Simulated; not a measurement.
# Al2H2 (singlet): from Hartree-Fock to the top rungs at distance Al1–Al2 = 4.925 Å, cc-pVDZ, part 2 of 2

Gaussian basis; cc-pVDZ, core rule «outside noble gas», up to 10 orbitals frozen.

### 9 CCSDTQ on RHF

File in.yaml:

```yaml
crystal:
  periodic: [false, false, false]
  atoms:
    - {symbol: Al, position_ang: [0.000000, -0.286940, 2.445725]}
    - {symbol: Al, position_ang: [0.000000, 0.286940, -2.445725]}
    - {symbol: H, position_ang: [0.000000, 1.010462, 3.419852]}
    - {symbol: H, position_ang: [0.000000, -1.010462, -3.419852]}
basis:
  gaussian: {orbitals: cc-pVDZ}
magnetization: {spin_polarized: false}
correlation: {method: ccsdtq, electrons: outside_noble_gas}
```

Launch:

```console
> dft run in.yaml --threads 2 --pin off --events-out ev --progress --plain --max-ram 16896MiB --backend cuda --devices 0, --max-vram 18GiB
```

The program printed, shortened:

```text
Functional definition: HF
  name "HF"
  cite "Fock, Z. Phys. 61, 126 (1930) doi:10.1007/BF01340294"
  parent pbe
[...]
835 factors; integrals over basis functions are off by at most 1.6e-7 eV
[...]
mean field -13195.02903553 eV, -484.9083731439 hartree, gradient 1.8e-6 eV, S^2 0.000000; 0 other end points of the search recorded, 0 dependent functions left out; unrestricted orbitals would lower it
10 core orbitals not correlated: weight in the atoms' cores, before any rotation towards them, 1.000 or more for the frozen orbitals, at most 0.000 for the correlated occupied ones
reference -13195.02903553 eV, -484.9083731439 hartree; 4, 4 occupied and 32, 32 virtual orbitals, 835 factors
second order -2.83340274 eV of doubles, -0.00000000 eV of singles
cycle   1  -3.59243894 eV  change   -7.6e-1 eV  update   9.5e-2
[...]
cycle  23  -4.08994925 eV  change   -1.6e-8 eV  update   8.5e-7
Total energy: -13199.11898478 eV, -485.0586760065 hartree
```

It took 2.8 s on 1 × H100 (card shared with other runs) with 2 threads of AMD EPYC 7R13, shared host; peak host memory 0.84 GiB.

From the report: correlation -4.0899 eV; T1 0.013; largest double amplitude 0.06.

### 10 CASSCF and MRCISD+Q, 2 electrons in 2 orbitals

in.yaml: that of step 9 with these lines changed.

```diff
@@ -9,3 +9,2 @@
   gaussian: {orbitals: cc-pVDZ}
-magnetization: {spin_polarized: false}
-correlation: {method: ccsdtq, electrons: outside_noble_gas}
+correlation: {method: fic_mrcisd_q, electrons: outside_noble_gas, active_space: {window: {electrons: 2, orbitals: 2}}}
```

Launch:

```console
> dft run in.yaml --threads 1 --pin off --events-out ev --progress --plain --max-ram 2816MiB --backend cpu
```

The program printed, shortened:

```text
Functional definition: HF
  name "HF"
  cite "Fock, Z. Phys. 61, 126 (1930) doi:10.1007/BF01340294"
  parent pbe
[...]
448 factors; integrals over basis functions are off by at most 1.2e-3 eV
[...]
mean field -13195.02900635 eV, -484.9083720713 hartree, gradient 1.3e-6 eV, S^2 0.000000; 0 other end points of the search recorded, 0 dependent functions left out; unrestricted orbitals would lower it
reference -13195.02900635 eV, -484.9083720713 hartree; 14, 14 occupied and 32, 32 virtual orbitals, 448 factors
state -13195.49309675 eV, -484.9254270791 hartree
contracted CI cycle   1: correlation 0.00000000 eV, 0.0000000000 hartree, residual 1.16e1 eV
contracted CI cycle   2: correlation -3.12860439 eV, -0.1149740907 hartree, residual 1.98e0 eV
contracted CI cycle   3: correlation -3.24778835 eV, -0.1193540206 hartree, residual 6.45e-1 eV
contracted CI cycle   4: correlation -3.26136972 eV, -0.1198531266 hartree, residual 2.36e-1 eV
contracted CI cycle   5: correlation -3.26306881 eV, -0.1199155669 hartree, residual 8.71e-2 eV
contracted CI cycle   6: correlation -3.26335755 eV, -0.1199261781 hartree, residual 4.35e-2 eV
contracted CI cycle   7: correlation -3.26341447 eV, -0.1199282697 hartree, residual 1.79e-2 eV
contracted CI cycle   8: correlation -3.26342342 eV, -0.1199285987 hartree, residual 6.53e-3 eV
contracted CI cycle   9: correlation -3.26342449 eV, -0.1199286380 hartree, residual 2.25e-3 eV
contracted CI cycle  10: correlation -3.26342463 eV, -0.1199286431 hartree, residual 8.66e-4 eV
state -13195.49309675 eV, -484.9254270791 hartree; corrected -13199.13763580 eV, -485.0593614189 hartree
Total energy: -13199.13763580 eV, -485.0593614189 hartree
```

It took 1.9 s on 1 thread of AMD EPYC 7R13, shared host.

From the report: 2 determinants; active occupations 1.92, 0.08.

### 11 CASSCF and NEVPT2, 2 electrons in 2 orbitals

in.yaml: that of step 10 with these lines changed.

```diff
@@ -9,2 +9,2 @@
   gaussian: {orbitals: cc-pVDZ}
-correlation: {method: fic_mrcisd_q, electrons: outside_noble_gas, active_space: {window: {electrons: 2, orbitals: 2}}}
+correlation: {method: sc_nevpt2, electrons: outside_noble_gas, active_space: {window: {electrons: 2, orbitals: 2}}}
```

Same command.

The program printed:

```text
Functional definition: HF
  name "HF"
  cite "Fock, Z. Phys. 61, 126 (1930) doi:10.1007/BF01340294"
  parent pbe
  exchange = exact_x
  correlation = 0
448 factors; integrals over basis functions are off by at most 1.2e-3 eV
mean field evaluation 1: about -13194.4699 eV, gradient 8.7e0 eV
mean field evaluation 2: about -13194.4713 eV, gradient 8.7e0 eV
mean field evaluation 4: about -13195.0268 eV, gradient 4.6e-1 eV
mean field evaluation 8: about -13195.0290 eV, gradient 2.0e-4 eV
mean field -13195.02900635 eV, -484.9083720713 hartree, gradient 1.3e-6 eV, S^2 0.000000; 0 other end points of the search recorded, 0 dependent functions left out; unrestricted orbitals would lower it
reference -13195.02900635 eV, -484.9083720713 hartree; 14, 14 occupied and 32, 32 virtual orbitals, 448 factors
state -13195.49309675 eV, -484.9254270791 hartree
state -13195.49309675 eV, -484.9254270791 hartree; corrected -13197.92046537 eV, -485.0146312304 hartree
Total energy: -13197.92046537 eV, -485.0146312304 hartree
```

It took 1.8 s on 1 thread of AMD EPYC 7R13, shared host.

From the report: 2 determinants; active occupations 1.92, 0.08.

### 12 CASSCF and MRCISD+Q, 8 electrons in 10 orbitals

in.yaml: that of step 11 with these lines changed.

```diff
@@ -9,2 +9,2 @@
   gaussian: {orbitals: cc-pVDZ}
-correlation: {method: sc_nevpt2, electrons: outside_noble_gas, active_space: {window: {electrons: 2, orbitals: 2}}}
+correlation: {method: fic_mrcisd_q, electrons: outside_noble_gas, active_space: {window: {electrons: 8, orbitals: 10}, shells: [{species: Al, l: s, shell: 3}, {species: Al, l: p, shell: 3}, {species: H, l: s, shell: 1}]}}
```

Launch:

```console
> dft run in.yaml --threads 2 --pin off --events-out ev --progress --plain --max-ram 16896MiB --backend cuda --devices 0, --max-vram 18GiB
```

The program printed, shortened:

```text
Functional definition: HF
  name "HF"
  cite "Fock, Z. Phys. 61, 126 (1930) doi:10.1007/BF01340294"
  parent pbe
[...]
835 factors; integrals over basis functions are off by at most 1.6e-7 eV
[...]
mean field -13195.02903553 eV, -484.9083731439 hartree, gradient 1.8e-6 eV, S^2 0.000000; 0 other end points of the search recorded, 0 dependent functions left out; unrestricted orbitals would lower it
reference -13195.02903553 eV, -484.9083731439 hartree; 14, 14 occupied and 32, 32 virtual orbitals, 835 factors
state -13197.41557808 eV, -484.9960769648 hartree
contracted CI cycle   1: correlation 0.00000000 eV, 0.0000000000 hartree, residual 8.76e0 eV
contracted CI cycle   2: correlation -1.52296838 eV, -0.0559680557 hartree, residual 1.86e0 eV
contracted CI cycle   3: correlation -1.59868143 eV, -0.0587504590 hartree, residual 5.33e-1 eV
contracted CI cycle   4: correlation -1.60376737 eV, -0.0589373638 hartree, residual 1.35e-1 eV
contracted CI cycle   5: correlation -1.60413114 eV, -0.0589507320 hartree, residual 3.88e-2 eV
contracted CI cycle   6: correlation -1.60416391 eV, -0.0589519364 hartree, residual 1.22e-2 eV
contracted CI cycle   7: correlation -1.60416668 eV, -0.0589520383 hartree, residual 3.25e-3 eV
contracted CI cycle   8: correlation -1.60416688 eV, -0.0589520456 hartree, residual 9.20e-4 eV
state -13197.41557808 eV, -484.9960769648 hartree; corrected -13199.09027269 eV, -485.0576208567 hartree
Total energy: -13199.09027269 eV, -485.0576208567 hartree
Checks for a lower state left out: starts, orbital_swaps
```

Wall time 6 s (1 × H100 (card shared with other runs) with 2 threads of AMD EPYC 7R13, shared host); peak host memory 0.89 GiB.

From the report: 11,124 determinants; active occupations 1.98, 1.98, 1.87, 1.87, 0.07, 0.07, 0.06, 0.06, 0.02, 0.02.

### 13 CASSCF and NEVPT2, 8 electrons in 10 orbitals

File in.yaml:

```yaml
crystal:
  periodic: [false, false, false]
  atoms:
    - {symbol: Al, position_ang: [0.000000, -0.286940, 2.445725]}
    - {symbol: Al, position_ang: [0.000000, 0.286940, -2.445725]}
    - {symbol: H, position_ang: [0.000000, 1.010462, 3.419852]}
    - {symbol: H, position_ang: [0.000000, -1.010462, -3.419852]}
basis:
  gaussian: {orbitals: cc-pVDZ}
correlation: {method: sc_nevpt2, electrons: outside_noble_gas, active_space: {window: {electrons: 8, orbitals: 10}, shells: [{species: Al, l: s, shell: 3}, {species: Al, l: p, shell: 3}, {species: H, l: s, shell: 1}]}}
```

The command is unchanged.

The program printed:

```text
Functional definition: HF
  name "HF"
  cite "Fock, Z. Phys. 61, 126 (1930) doi:10.1007/BF01340294"
  parent pbe
  exchange = exact_x
  correlation = 0
835 factors; integrals over basis functions are off by at most 1.6e-7 eV
mean field evaluation 1: about -13194.4696 eV, gradient 8.7e0 eV
mean field evaluation 2: about -13194.4713 eV, gradient 8.7e0 eV
mean field evaluation 4: about -13195.0270 eV, gradient 4.6e-1 eV
mean field evaluation 8: about -13195.0290 eV, gradient 2.5e-4 eV
mean field -13195.02903553 eV, -484.9083731439 hartree, gradient 1.8e-6 eV, S^2 0.000000; 0 other end points of the search recorded, 0 dependent functions left out; unrestricted orbitals would lower it
reference -13195.02903553 eV, -484.9083731439 hartree; 14, 14 occupied and 32, 32 virtual orbitals, 835 factors
state -13197.41557808 eV, -484.9960769648 hartree
state -13197.41557808 eV, -484.9960769648 hartree; corrected -13198.45297656 eV, -485.0342006557 hartree
Total energy: -13198.45297656 eV, -485.0342006557 hartree
Checks for a lower state left out: starts, orbital_swaps
```

It took 4.3 s on 1 × H100 (card shared with other runs) with 2 threads of AMD EPYC 7R13, shared host; peak host memory 0.8 GiB.

From the report: 11,124 determinants; active occupations 1.98, 1.98, 1.87, 1.87, 0.07, 0.07, 0.06, 0.06, 0.02, 0.02.

### 14 Natural occupations

Natural occupations of the CASSCF valence state about the gap (report; correlated orbitals 1 to 10): 1.981, 1.981, 1.875, 1.866, 0.069, 0.066, 0.064, 0.058, 0.021, 0.021. The count of effectively unpaired electrons, Σ n²(2 − n)², is 0.19; a single determinant of this spin has 0.

### 15 Misses and costs

The yardstick is RCCSDTQ, where the cluster series has nearly closed. Rows without a time are mean-field rows or come out of runs for another level: lower rungs of the coupled-cluster runs, CASSCF and MRCISD of the multireference runs, or the Hartree-Fock search. The times of RCCSD(T), UCCSD(T) include forces.

Differences are taken before rounding.

| method | energy from the lowest RHF (kJ/mol) | from RCCSDTQ (kJ/mol) | time |
| --- | --- | --- | --- |
| RHF | 0.0 | +394.6 |  |
| UHF | -2.1 | +392.6 | 1.4 s |
| RMP2 | -273.4 | +121.2 |  |
| UMP2 | -257.1 | +137.5 |  |
| CISD | -351.5 | +43.1 | 0.61 s |
| RCCSD | -386.9 | +7.7 |  |
| UCCSD | -386.7 | +7.9 |  |
| RCCSD(T) | -392.5 | +2.2 | 0.7 s |
| UCCSD(T) | -392.3 | +2.3 | 7 s |
| BCCD(T) | -392.4 | +2.2 | 0.49 s |
| RCCSDT | -394.4 | +0.3 |  |
| UCCSDT | -394.3 | +0.3 |  |
| RCCSDT(Q) | -394.6 | +0.1 | 1.9 s |
| UCCSDT(Q) | -394.5 | +0.1 | 17 s |
| RCCSDTQ | -394.6 | 0 | 2.8 s (GPU) |
| CASSCF pair | -44.8 | +349.8 |  |
| NEVPT2 pair | -279.0 | +115.6 | 1.8 s |
| MRCISD pair | -359.7 | +35.0 |  |
| MRCISD+Q pair | -396.4 | -1.8 | 1.9 s |
| CASSCF valence | -230.3 | +164.4 |  |
| NEVPT2 valence | -330.4 | +64.3 | 4.3 s (GPU) |
| MRCISD valence | -385.0 | +9.6 |  |
| MRCISD+Q valence | -391.9 | +2.8 | 6 s (GPU) |

Some runs used a GPU and others CPU threads alone; cost is compared among the CPU runs only.

Among the levels timed on like hardware, those that no quicker one beats, quickest first: BCCD(T) (0.49 s, +2.2 kJ/mol); RCCSD(T) (0.7 s, +2.2 kJ/mol); MRCISD+Q pair (1.9 s, -1.8 kJ/mol); RCCSDT(Q) (1.9 s, +0.1 kJ/mol).

### 16 What came out

This closing draws on all 2 parts.

| quantity | value |
| --- | --- |
| RCCSDTQ from the RHF energy | -4.0900 eV |
| RMP2 from RCCSDTQ | +121.2 kJ/mol |
| UMP2 from RCCSDTQ | +137.5 kJ/mol |
| RCCSD from RCCSDTQ | +7.7 kJ/mol |
| RCCSD(T) from RCCSDTQ | +2.2 kJ/mol |
| UCCSD(T) from RCCSDTQ | +2.3 kJ/mol |
| RCCSDT(Q) from RCCSDTQ | +0.1 kJ/mol |
| UCCSDT(Q) from RCCSDTQ | +0.1 kJ/mol |
| NEVPT2 pair from RCCSDTQ | +115.6 kJ/mol |
| MRCISD+Q pair from RCCSDTQ | -1.8 kJ/mol |
| NEVPT2 valence from RCCSDTQ | +64.3 kJ/mol |
| levels within 1 kcal/mol (43 meV) | RCCSD(T), UCCSD(T), BCCD(T), RCCSDT, UCCSDT, RCCSDT(Q), UCCSDT(Q), MRCISD+Q pair, MRCISD+Q valence |
| T1 diagnostic | 0.013 |
| effectively unpaired electrons | 0.19 |

RCCSD(T) misses by +2.2 kJ/mol, 0.6 % of the correlation energy. One determinant dominates. Of the multireference levels listed MRCISD+Q pair comes nearest in total energy (-1.8 kJ/mol), which doesn't show that its space is the better one. These misses are within one basis, not against nature.

RCCSDT(Q) reaches 0.1 kJ/mol from the reference in 1.9 s; the quickest level in the cost chart, BCCD(T), takes 0.49 s and misses by 2.2 kJ/mol.
